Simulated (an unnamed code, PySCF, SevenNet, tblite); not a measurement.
# How well does each level of theory give the lattice constant a of rock-salt LiH?

Reference value: 3.979 Å (measured, static lattice: zero-point anharmonic expansion removed; as tabulated in Mejia-Rodriguez and Trickey (2018), arXiv:1807.09216).

| level (code) | value (Å) | error (%) |
|---|---|---|
| GFN2-xTB (tblite) | 4.265 | +7.19 |
| SevenNet-l3i5 | 4.008 | +0.73 |
| LDA (unnamed code) | 3.908 | -1.78 |
| PBE (unnamed code) | 4.006 | +0.68 |
| PBE-D3(BJ) (unnamed code) | 3.877 | -2.56 |
| r²SCAN (unnamed code) | 4.005 | +0.65 |
| HSE06 (unnamed code) | 3.987 | +0.20 |
| PBE0 (unnamed code) | 3.990 | +0.28 |
| Hartree–Fock (unnamed code) | 4.110 | +3.29 |
| MP2 (PySCF) | 4.009 ± 0.02 | +0.75 |
| CCSD (PySCF) | 4.031 ± 0.02 | +1.31 |
| CCSD(T) (PySCF) | 4.024 ± 0.02 | +1.13 |

Once the reference is moved by up to 0.10 % (a margin picked here for doubts on the reference and the settings) and values within 0.10 % count as equal, the nearest by central value (the ± bars left aside) can be HSE06 (+0.20 %) or PBE0 (+0.28 %). Among them GFN2-xTB (+7.19 %) misses by most. Within 0.5 % by central value: HSE06, PBE0; MP2's bar reaches into that range too.

Published values of wave-function and many-body methods: 4.061 ± 0.001 Å (published DMC value, zero-point energy included (PBE phonons), all-electron; Binnie et al. (2010), arXiv:1007.3687). As it includes zero-point expansion, it can't be set against the static reference above.

A ± on a computed value is a rough bar: the spread of its extrapolation, a floor set from checks against published values, or a statistical error. The MP2, CCSD and CCSD(T) runs leave the Li 1s shell out of the correlation, which tends to make the lattice constant too large, so their errors aren't those of the methods alone. GFN2-xTB: the method was fitted mainly to molecules. GFN2-xTB: the run uses a supercell at the zone centre in place of a k mesh. Cutoffs and k meshes differ between the levels. The unnamed code's density-functional and Hartree–Fock values are scalar-relativistic unless marked +SOC, with PAW data made under PBE.

Machine-learned potentials (SevenNet-l3i5) are trained on DFT data: a solid inside that data is no test of them.

Differences are worked out from the printed values.

The unnamed code is an electronic-structure program.
